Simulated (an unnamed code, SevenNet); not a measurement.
bcc Mo, cohesive energy

Reference value: 6.84 eV/atom (measured, finite-temperature (and zero-point) corrections as in the cited sets; as tabulated in Jana et al. (2018), arXiv:1807.00350).

```tsv
level (code)	value (eV/atom)	cell (Å³/atom)	error (eV/atom)
SevenNet-l3i5 (SevenNet)	6.39	15.95	-0.45
LDA (unnamed code)	8.10	15.06	+1.26
BLYP (unnamed code)	5.70	16.41	-1.14
PBE (unnamed code)	6.31	15.79	-0.53
PBEsol (unnamed code)	7.12	15.33	+0.28
PBE-D3(BJ) (unnamed code)	7.03	15.34	+0.19
PBE-D4 (unnamed code)	6.92	15.44	+0.08
PBEsol-D3(BJ) (unnamed code)	7.85	14.92	+1.01
r²SCAN (unnamed code)	5.63	15.64	-1.21
r²SCAN-D4 (unnamed code)	5.83	15.54	-1.01
PBE0 (unnamed code)	5.23	15.45	-1.61
```

Leaving aside SevenNet-l3i5, which was trained on PBE and PBE+U data and whose free atom is in doubt, and PBE0, whose free atom's electronic state is in doubt: The best agreement in this table is that of PBE-D4 (+0.08 eV/atom). Farthest off: LDA (+1.26 eV/atom). Of these only PBE-D4 lands within 0.1 eV/atom.

SevenNet-l3i5: free atoms can lie outside what these potentials were trained on. PBE0: the free atom's electronic state is in doubt. Each level is taken at its own relaxed cell. Cutoffs and k meshes differ between the levels. The unnamed code's density-functional and Hartree–Fock values are scalar-relativistic unless marked +SOC, with PAW data made under PBE.

Machine-learned potentials (SevenNet-l3i5) are trained on DFT data, which may include these solids.

Differences are worked out from the printed values.

The unnamed code is an electronic-structure program.
